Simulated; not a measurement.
According to the unnamed program at the PBE level (PAW), BaTiO3 in the tetragonal phase (P4mm; Ba on 1b, Ti on 1a, O on 2c, O on 1a) relaxes to a = 3.985 Å, c = 4.206 Å. Against the elements it lies at -3.08 eV/atom, with no fitted shifts.

It is gapped at this level: 1.85 eV (indirect). The valence maximum lies at A and the conduction minimum at Γ. Gap from PBE with spin–orbit coupling: 1.85 eV. The electron mass is 0.45, 0.45, 9.3 mₑ (principal values). The hole mass is 0.87, 0.87, 27 mₑ (principal values).

The bulk modulus is 78.6 GPa.

Measured, for comparison: gap (eV) 3.26 [optical gap; temperature not stated; as given in Jiangang He, Cesare Franchini, Journal of Physics Condensed Matter (2017), arXiv:1706.08159] against 1.85 (1.85 with spin–orbit coupling). The calculation is for a static lattice.

Symmetry was held in the PBE relaxation. No spin polarisation was allowed. The references are the lowest solids computed at this level, not always the standard phases (solids in place of the gases). Scalar-relativistic: spin–orbit coupling is off unless named, which matters more the heavier the elements.

Potentials: the earlier of the program's two PAW sets.
